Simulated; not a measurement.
# CP (doublet): wave-function methods side by side at distance C1–P2 = 5.365 Å, 6-31G, part 3 of 4

Gaussian basis; 6-31G, core rule «outside noble gas», up to 6 orbitals frozen.

### 8 CISDTQ

The input, in.yaml:

```yaml
crystal:
  periodic: [false, false, false]
  atoms:
    - {symbol: C, position_ang: [0.000000, 0.000000, 0.000000]}
    - {symbol: P, position_ang: [0.000000, 0.000000, 5.365000]}
basis:
  gaussian: {orbitals: 6-31G}
magnetization: {spin_polarized: false, initial_magnetization: 1}
correlation: {active_space: {ras: {orbitals: [4, 1, 11], electrons: 9, max_holes: 4, max_particles: 4}, fixed_orbitals: true}}
```

Command:

```bash
$ dft run in.yaml --threads 1 --pin off --events-out ev --progress --plain --max-ram 2393MiB
```

Standard output, shortened:

```text
Functional definition: HF
  name "HF"
  cite "Fock, Z. Phys. 61, 126 (1930) doi:10.1007/BF01340294"
  parent pbe
[...]
267 factors; integrals over basis functions are off by at most 1.8e-4 eV
[...]
mean field -10290.92408841 eV, -378.1844848103 hartree, gradient 1.8e-6 eV, S^2 0.750000; 18 other end points of the search recorded, 0 dependent functions left out
reference -10290.92408841 eV, -378.1844848103 hartree; 11, 10 occupied and 11, 12 virtual orbitals, 267 factors
state -10297.30124354 eV, -378.4188409387 hartree
Total energy: -10297.30124354 eV, -378.4188409387 hartree
```

It took 4.7 s on 1 thread of AMD EPYC 9B14, shared host.

From the report: 130,589 determinants.

### 9 CCSDTQ on ROHF

Changes to in.yaml since step 8:

```diff
@@ -8,2 +8,2 @@
 magnetization: {spin_polarized: false, initial_magnetization: 1}
-correlation: {active_space: {ras: {orbitals: [4, 1, 11], electrons: 9, max_holes: 4, max_particles: 4}, fixed_orbitals: true}}
+correlation: {method: ccsdtq, electrons: outside_noble_gas}
```

The command is unchanged.

Standard output:

```text
Functional definition: HF
  name "HF"
  cite "Fock, Z. Phys. 61, 126 (1930) doi:10.1007/BF01340294"
  parent pbe
  exchange = exact_x
  correlation = 0
422 factors; integrals over basis functions are off by at most 3.1e-8 eV
mean field evaluation 1: about -10259.1034 eV, gradient 3.1e1 eV
mean field evaluation 2: about -10259.1035 eV, gradient 3.1e1 eV
mean field evaluation 4: about -10109.9157 eV, gradient 1.4e2 eV
mean field evaluation 8: about -10290.8235 eV, gradient 2.7e0 eV
mean field evaluation 16: about -10290.9241 eV, gradient 1.8e-6 eV
mean field evaluation 32: about -10287.9945 eV, gradient 3.5e-2 eV
mean field evaluation 64: about -10290.9152 eV, gradient 2.4e-6 eV
mean field evaluation 96: about -10289.4526 eV, gradient 1.6e1 eV
mean field evaluation 128: about -10290.9218 eV, gradient 4.3e-2 eV
mean field evaluation 160: about -10290.9234 eV, gradient 1.7e-2 eV
mean field evaluation 192: about -10290.9059 eV, gradient 1.3e-1 eV
mean field evaluation 224: about -10290.9067 eV, gradient 2.3e-6 eV
mean field evaluation 256: about -10290.9067 eV, gradient 2.1e-6 eV
mean field evaluation 288: about -10290.9113 eV, gradient 3.9e-1 eV
mean field evaluation 320: about -10287.2099 eV, gradient 7.1e0 eV
mean field evaluation 352: about -10290.9061 eV, gradient 1.8e-4 eV
mean field evaluation 384: about -10290.9045 eV, gradient 1.1e0 eV
mean field evaluation 416: about -10290.9123 eV, gradient 6.3e-2 eV
mean field evaluation 448: about -10290.8967 eV, gradient 3.1e-4 eV
mean field evaluation 480: about -10290.9065 eV, gradient 9.3e-2 eV
mean field evaluation 512: about -10290.8865 eV, gradient 1.6e0 eV
mean field evaluation 544: about -10290.4896 eV, gradient 8.4e0 eV
mean field evaluation 576: about -10290.9152 eV, gradient 2.5e-3 eV
mean field evaluation 608: about -10290.8952 eV, gradient 2.2e0 eV
mean field evaluation 640: about -10290.9007 eV, gradient 2.7e-2 eV
mean field evaluation 672: about -10290.8967 eV, gradient 1.9e-4 eV
mean field evaluation 704: about -10290.8936 eV, gradient 8.1e-3 eV
mean field evaluation 736: about -10285.2415 eV, gradient 6.7e-4 eV
mean field evaluation 768: about -10285.1121 eV, gradient 1.1e0 eV
mean field evaluation 800: about -10285.1889 eV, gradient 1.6e-3 eV
mean field evaluation 832: about -10290.8261 eV, gradient 3.8e0 eV
mean field evaluation 864: about -10290.9047 eV, gradient 1.1e0 eV
mean field evaluation 896: about -10290.9061 eV, gradient 1.5e-3 eV
mean field evaluation 928: about -10290.8882 eV, gradient 1.1e0 eV
mean field evaluation 960: about -10290.9152 eV, gradient 3.5e-3 eV
mean field evaluation 992: about -10289.4546 eV, gradient 1.6e1 eV
mean field evaluation 1024: about -10290.9067 eV, gradient 5.6e-2 eV
mean field evaluation 1056: about -10290.8936 eV, gradient 3.6e-3 eV
mean field evaluation 1088: about -10290.9153 eV, gradient 6.1e-2 eV
mean field evaluation 1120: about -10290.8936 eV, gradient 9.1e-4 eV
mean field evaluation 1152: about -10290.9123 eV, gradient 7.4e-3 eV
mean field -10290.92409215 eV, -378.1844849475 hartree, gradient 1.8e-6 eV, S^2 0.750000; 23 other end points of the search recorded, 0 dependent functions left out
[... 14 lines left out ...]
determinant -10290.92409215 eV, -378.1844849475 hartree, with singles and doubles -10293.60323702 eV, -378.2829417055 hartree
determinant -10290.91518194 eV, -378.1841575035 hartree, with singles and doubles -10293.60928189 eV, -378.2831638504 hartree
determinant -10290.91233509 eV, -378.1840528837 hartree, with singles and doubles -10293.60778892 eV, -378.2831089848 hartree
determinant -10290.90669760 eV, -378.1838457098 hartree, with singles and doubles -10293.61212203 eV, -378.2832682236 hartree
determinant -10290.90612241 eV, -378.1838245720 hartree, with singles and doubles -10293.61273057 eV, -378.2832905872 hartree
determinant -10290.90071420 eV, -378.1836258240 hartree, with singles and doubles -10293.60971670 eV, -378.2831798295 hartree
determinant -10290.89668906 eV, -378.1834779025 hartree, with singles and doubles -10293.60771084 eV, -378.2831061155 hartree
determinant -10290.89355233 eV, -378.1833626298 hartree, with singles and doubles -10293.60647993 eV, -378.2830608803 hartree
determinant -10290.88659816 eV, -378.1831070689 hartree, with singles and doubles -10293.60373445 eV, -378.2829599857 hartree
determinant -10287.99451402 eV, -378.0768249371 hartree, with singles and doubles -10293.60861312 eV, -378.2831392735 hartree
determinant -10284.00621667 eV, -377.9302577128 hartree, with singles and doubles -10292.51806808 eV, -378.2430624826 hartree
determinant -10290.92409215 eV, -378.1844849475 hartree, with no singles and doubles
determinant -10290.91518194 eV, -378.1841575035 hartree, with singles and doubles -10293.64848220 eV, -378.2846044354 hartree
determinant -10290.91233509 eV, -378.1840528837 hartree, with singles and doubles -10293.64781350 eV, -378.2845798611 hartree
determinant -10290.90669760 eV, -378.1838457098 hartree, with singles and doubles -10293.64610757 eV, -378.2845171692 hartree
determinant -10290.90612241 eV, -378.1838245720 hartree, with singles and doubles -10293.64726259 eV, -378.2845596154 hartree
determinant -10290.90071420 eV, -378.1836258240 hartree, with singles and doubles -10293.64474551 eV, -378.2844671146 hartree
determinant -10290.89668906 eV, -378.1834779025 hartree, with singles and doubles -10293.64429593 eV, -378.2844505927 hartree
determinant -10290.89355233 eV, -378.1833626298 hartree, with no singles and doubles
determinant -10290.88659816 eV, -378.1831070689 hartree, with singles and doubles -10293.64272855 eV, -378.2843929927 hartree
determinant -10287.99451402 eV, -378.0768249371 hartree, with singles and doubles -10295.36236541 eV, -378.3475884817 hartree
determinant -10284.00621667 eV, -377.9302577128 hartree, with singles and doubles -10297.32139301 eV, -378.4195814178 hartree
unrestricted determinant -10295.88717890 eV, -378.3668750214 hartree, S^2 2.7521
6 core orbitals not correlated: weight in the atoms' cores, before any rotation towards them, 1.000 or more for the frozen orbitals, at most 0.000 for the correlated occupied ones
[... 1 line left out ...]
second order -26.12308264 eV of doubles, -0.03698171 eV of singles
[... 299 lines left out ...]
the amplitudes didn't converge, or were refused; trying again from first-order amplitudes
[... 299 lines left out ...]
Error: not converged in 300 cycles: update norm 8.478e-5, energy change 7.359e-5 eV, smallest ratio of the change in the update to the step in singles and doubles: 7.4e-5
```

Run time: 5.9 min. Hardware: 1 thread of AMD EPYC 9B14, shared host; peak memory 0.44 GiB.

The run did not converge; it gives no energy for the table.

### 10 CCSDTQ on UHF

Changes to in.yaml since step 9:

```diff
@@ -7,3 +7,3 @@
   gaussian: {orbitals: 6-31G}
-magnetization: {spin_polarized: false, initial_magnetization: 1}
+magnetization: {spin_polarized: true, initial_magnetization: 1}
 correlation: {method: ccsdtq, electrons: outside_noble_gas}
```

The command is unchanged.

Standard output, shortened:

```text
Functional definition: HF
  name "HF"
  cite "Fock, Z. Phys. 61, 126 (1930) doi:10.1007/BF01340294"
  parent pbe
[...]
422 factors; integrals over basis functions are off by at most 3.1e-8 eV
[...]
mean field -10295.88717890 eV, -378.3668750214 hartree, gradient 3.5e-6 eV, S^2 2.752130; 56 other end points of the search recorded, 0 dependent functions left out
[...]
6 core orbitals not correlated: weight in the atoms' cores, before any rotation towards them, 1.000 or more for the frozen orbitals, at most 0.000 for the correlated occupied ones
reference -10295.88717890 eV, -378.3668750214 hartree; 5, 4 occupied and 11, 12 virtual orbitals, 422 factors
second order -0.94824900 eV of doubles, -0.00000000 eV of singles
cycle   1  -1.24628705 eV  change   -3.0e-1 eV  update   4.8e-2
[...]
cycle 211  -1.45367782 eV  change  -5.6e-14 eV  update   8.6e-7
Total energy: -10297.34085672 eV, -378.4202966961 hartree
```

It took 2.5 min on 1 thread of AMD EPYC 9B14, shared host; peak memory 0.32 GiB.

From the report: ⟨S²⟩ of the determinant 2.752 (pure doublet: 0.75); correlation -1.4537 eV; T1 0.004; largest double amplitude 0.14. The determinant is far from a pure spin state, so its energy mixes those of several spin states (harmless only where they are near-degenerate, as at dissociation).

### 11 CASSCF and MRCISD+Q, 3 electrons in 3 orbitals

The input, in.yaml:

```yaml
crystal:
  periodic: [false, false, false]
  atoms:
    - {symbol: C, position_ang: [0.000000, 0.000000, 0.000000]}
    - {symbol: P, position_ang: [0.000000, 0.000000, 5.365000]}
basis:
  gaussian: {orbitals: 6-31G}
magnetization: {spin_polarized: false, initial_magnetization: 1}
correlation: {method: fic_mrcisd_q, electrons: outside_noble_gas, active_space: {window: {electrons: 3, orbitals: 3}}}
```

Launched as before.

Standard output:

```text
Functional definition: HF
  name "HF"
  cite "Fock, Z. Phys. 61, 126 (1930) doi:10.1007/BF01340294"
  parent pbe
  exchange = exact_x
  correlation = 0
267 factors; integrals over basis functions are off by at most 1.8e-4 eV
mean field evaluation 1: about -10259.1034 eV, gradient 3.1e1 eV
mean field evaluation 2: about -10259.1035 eV, gradient 3.1e1 eV
mean field evaluation 4: about -10109.9157 eV, gradient 1.4e2 eV
mean field evaluation 8: about -10290.8235 eV, gradient 2.7e0 eV
mean field evaluation 16: about -10290.9241 eV, gradient 1.8e-6 eV
mean field evaluation 32: about -10290.9096 eV, gradient 7.6e-1 eV
mean field evaluation 64: about -10290.9148 eV, gradient 3.9e-4 eV
mean field evaluation 96: about -10290.9187 eV, gradient 6.5e-1 eV
mean field evaluation 128: about -10290.9139 eV, gradient 1.3e-1 eV
mean field evaluation 160: about -10290.8906 eV, gradient 1.7e-1 eV
mean field evaluation 192: about -10290.9007 eV, gradient 5.9e-3 eV
mean field evaluation 224: about -10290.9105 eV, gradient 5.5e-2 eV
mean field evaluation 256: about -10283.2943 eV, gradient 1.8e1 eV
mean field evaluation 288: about -10290.8992 eV, gradient 2.5e-1 eV
mean field evaluation 320: about -10290.8967 eV, gradient 9.2e-4 eV
mean field evaluation 352: about -10282.0358 eV, gradient 2.5e1 eV
mean field -10290.92408841 eV, -378.1844848103 hartree, gradient 1.8e-6 eV, S^2 0.750000; 18 other end points of the search recorded, 0 dependent functions left out
reference -10290.92408841 eV, -378.1844848103 hartree; 11, 10 occupied and 11, 12 virtual orbitals, 267 factors
state -10293.32216421 eV, -378.2726124703 hartree
contracted CI cycle   1: correlation 0.00000000 eV, 0.0000000000 hartree, residual 8.14e0 eV
contracted CI cycle   2: correlation -1.75802962 eV, -0.0646063968 hartree, residual 1.39e0 eV
contracted CI cycle   3: correlation -1.82012580 eV, -0.0668883896 hartree, residual 3.61e-1 eV
contracted CI cycle   4: correlation -1.83202339 eV, -0.0673256179 hartree, residual 3.41e-1 eV
contracted CI cycle   5: correlation -1.84711472 eV, -0.0678802140 hartree, residual 2.47e-1 eV
contracted CI cycle   6: correlation -1.84923373 eV, -0.0679580863 hartree, residual 7.16e-2 eV
contracted CI cycle   7: correlation -1.84937572 eV, -0.0679633040 hartree, residual 2.02e-2 eV
contracted CI cycle   8: correlation -1.84938489 eV, -0.0679636411 hartree, residual 4.50e-3 eV
contracted CI cycle   9: correlation -1.84938541 eV, -0.0679636604 hartree, residual 1.67e-3 eV
contracted CI cycle  10: correlation -1.84938550 eV, -0.0679636635 hartree, residual 9.77e-4 eV
state -10293.32216421 eV, -378.2726124703 hartree; corrected -10295.35398332 eV, -378.3472804455 hartree
state -10291.43746140 eV, -378.2033509196 hartree
contracted CI cycle   1: correlation 0.00000000 eV, 0.0000000000 hartree, residual 8.26e0 eV
contracted CI cycle   2: correlation -1.75835984 eV, -0.0646185324 hartree, residual 1.76e0 eV
contracted CI cycle   3: correlation -1.87493235 eV, -0.0689024930 hartree, residual 6.51e-1 eV
contracted CI cycle   4: correlation -1.90456415 eV, -0.0699914415 hartree, residual 5.38e-1 eV
contracted CI cycle   5: correlation -1.93275287 eV, -0.0710273580 hartree, residual 5.78e-1 eV
contracted CI cycle   6: correlation -1.94394701 eV, -0.0714387351 hartree, residual 3.77e-1 eV
contracted CI cycle   7: correlation -1.94863608 eV, -0.0716110553 hartree, residual 1.04e-1 eV
contracted CI cycle   8: correlation -1.94909694 eV, -0.0716279912 hartree, residual 7.07e-2 eV
contracted CI cycle   9: correlation -1.94970104 eV, -0.0716501917 hartree, residual 1.02e-1 eV
contracted CI cycle  10: correlation -1.95025869 eV, -0.0716706851 hartree, residual 6.59e-2 eV
contracted CI cycle  11: correlation -1.95038414 eV, -0.0716752953 hartree, residual 2.44e-2 eV
contracted CI cycle  12: correlation -1.95039953 eV, -0.0716758605 hartree, residual 1.05e-2 eV
contracted CI cycle  13: correlation -1.95040705 eV, -0.0716761371 hartree, residual 1.25e-2 eV
contracted CI cycle  14: correlation -1.95035707 eV, -0.0716743002 hartree, residual 5.39e-2 eV
contracted CI cycle  15: correlation -1.95038706 eV, -0.0716754025 hartree, residual 8.72e-3 eV
contracted CI cycle  16: correlation -1.95038901 eV, -0.0716754741 hartree, residual 3.84e-3 eV
contracted CI cycle  17: correlation -1.95038952 eV, -0.0716754927 hartree, residual 2.73e-3 eV
contracted CI cycle  18: correlation -1.95039008 eV, -0.0716755133 hartree, residual 3.49e-3 eV
contracted CI cycle  19: correlation -1.95039092 eV, -0.0716755443 hartree, residual 3.67e-3 eV
contracted CI cycle  20: correlation -1.95039151 eV, -0.0716755660 hartree, residual 2.66e-3 eV
contracted CI cycle  21: correlation -1.95039174 eV, -0.0716755745 hartree, residual 1.63e-3 eV
contracted CI cycle  22: correlation -1.95039182 eV, -0.0716755774 hartree, residual 8.44e-4 eV
contracted CI cycle  23: correlation -1.95039185 eV, -0.0716755784 hartree, residual 5.40e-4 eV
contracted CI cycle  24: correlation -1.95039187 eV, -0.0716755790 hartree, residual 5.83e-4 eV
contracted CI cycle  25: correlation -1.95039189 eV, -0.0716755798 hartree, residual 6.15e-4 eV
contracted CI cycle  26: correlation -1.95039191 eV, -0.0716755806 hartree, residual 6.46e-4 eV
contracted CI cycle  27: correlation -1.95039193 eV, -0.0716755814 hartree, residual 3.94e-4 eV
contracted CI cycle  28: correlation -1.95039194 eV, -0.0716755817 hartree, residual 3.36e-4 eV
contracted CI cycle  29: correlation -1.95039195 eV, -0.0716755820 hartree, residual 4.48e-4 eV
contracted CI cycle  30: correlation -1.95039196 eV, -0.0716755824 hartree, residual 4.59e-4 eV
contracted CI cycle  31: correlation -1.95039197 eV, -0.0716755827 hartree, residual 3.50e-4 eV
contracted CI cycle  32: correlation -1.95039198 eV, -0.0716755832 hartree, residual 6.41e-4 eV
contracted CI cycle  33: correlation -1.95039194 eV, -0.0716755816 hartree, residual 1.00e-3 eV
contracted CI cycle  34: correlation -1.95039195 eV, -0.0716755822 hartree, residual 2.65e-4 eV
contracted CI cycle  35: correlation -1.95039195 eV, -0.0716755823 hartree, residual 2.07e-4 eV
contracted CI cycle  36: correlation -1.95039196 eV, -0.0716755825 hartree, residual 3.65e-4 eV
contracted CI cycle  37: correlation -1.95039197 eV, -0.0716755830 hartree, residual 4.81e-4 eV
contracted CI cycle  38: correlation -1.95039198 eV, -0.0716755834 hartree, residual 2.92e-4 eV
contracted CI cycle  39: correlation -1.95039199 eV, -0.0716755836 hartree, residual 4.20e-4 eV
contracted CI cycle  40: correlation -1.95039201 eV, -0.0716755842 hartree, residual 6.81e-4 eV
contracted CI cycle  41: correlation -1.95039203 eV, -0.0716755851 hartree, residual 6.66e-4 eV
contracted CI cycle  42: correlation -1.95039205 eV, -0.0716755857 hartree, residual 4.46e-4 eV
state -10291.43746140 eV, -378.2033509196 hartree; corrected -10293.67763699 eV, -378.2856758541 hartree
state -10293.32216421 eV, -378.2726124703 hartree; corrected -10295.35398332 eV, -378.3472804455 hartree
1 active orbitals were swapped for others, from the solution at -10291.43713488 eV, -378.2033389201 hartree to that at -10293.32216421 eV, -378.2726124703 hartree; typed "places" are swapped only where nearly empty or full, and so, without "given_window_search", are "orbital_numbers", "shells" and a window whose orbitals a file names under [Active]
Total energy: -10295.35398332 eV, -378.3472804455 hartree
```

Run time: 2 s. Hardware: 1 thread of AMD EPYC 9B14, shared host.

From the report: 5 determinants; active occupations 1.00, 1.00, 1.00.

(Continued in part 4 of 4.)
